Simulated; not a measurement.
BeO (wurtzite): measured values beside static-lattice DFT from the program (plane waves, PAW), each functional on its own relaxed cell.

Basis and source of the measured values:
- gap: Γ/Γ; static lattice; as given in Anna Miglio, Véronique Brousseau-Couture, Emile Godbout et al., npj Computational Materials (2020), arXiv:2011.12765
- ε∞: temperature not stated; as given in Jiangang He, Cesare Franchini, Journal of Physics Condensed Matter (2017), arXiv:1706.08159
- K_Hill: temperature not stated; as given in Cormac Toher, Corey Oses, Jose J. Plata et al., Physical Review Materials (2017), arXiv:1611.05714
- C11, C12, C13, C33, C44: temperature not stated; as given in arXiv:1811.08464

```json
[
 {"quantity": "gap (eV)", "measured": "11.29", "HSE06": "9.64", "LDA": "___", "PBE": "7.46", "PBEsol": "7.51", "r²SCAN": "8.55"},
 {"quantity": "ε∞", "measured": "2.95", "HSE06": "–", "LDA": "___", "PBE": "–", "PBEsol": "3.13", "r²SCAN": "2.95"},
 {"quantity": "K_Hill (GPa)", "measured": "224", "HSE06": "–", "LDA": "___", "PBE": "–", "PBEsol": "218", "r²SCAN": "225"},
 {"quantity": "C11 (GPa)", "measured": "461", "HSE06": "–", "LDA": "___", "PBE": "–", "PBEsol": "437", "r²SCAN": "462"},
 {"quantity": "C12 (GPa)", "measured": "126", "HSE06": "–", "LDA": "___", "PBE": "–", "PBEsol": "125", "r²SCAN": "126"},
 {"quantity": "C13 (GPa)", "measured": "88.5", "HSE06": "–", "LDA": "___", "PBE": "–", "PBEsol": "89.7", "r²SCAN": "87.5"},
 {"quantity": "C33 (GPa)", "measured": "492", "HSE06": "–", "LDA": "___", "PBE": "–", "PBEsol": "475", "r²SCAN": "501"},
 {"quantity": "C44 (GPa)", "measured": "148", "HSE06": "–", "LDA": "___", "PBE": "–", "PBEsol": "138", "r²SCAN": "149"}
]
```

**Question.** Fill in the missing entries.

**Answer.** 
- gap (eV), LDA: 7.94
- ε∞, LDA: 3.10
- K_Hill (GPa), LDA: 232
- C11 (GPa), LDA: 463
- C12 (GPa), LDA: 134
- C13 (GPa), LDA: 95.8
- C33 (GPa), LDA: 506
- C44 (GPa), LDA: 145

Errors where the measurement is reduced to the static lattice: gap: HSE06 -14.6 %, LDA -29.7 %, PBE -34.0 %, PBEsol -33.5 %, r²SCAN -24.2 %.

Where the basis is not the static lattice, differences also hold thermal and zero-point effects, which the calculations leave out.

All cells were relaxed under the symmetry of their starts (and spin orders); stability against distortions was not tested throughout.

Potentials: the earlier of the program's two PAW sets. The files were generated under PBE; for other functionals the program regenerates the frozen cores, and for LDA and PBEsol the local potential too.

The program is a plane-wave DFT code.
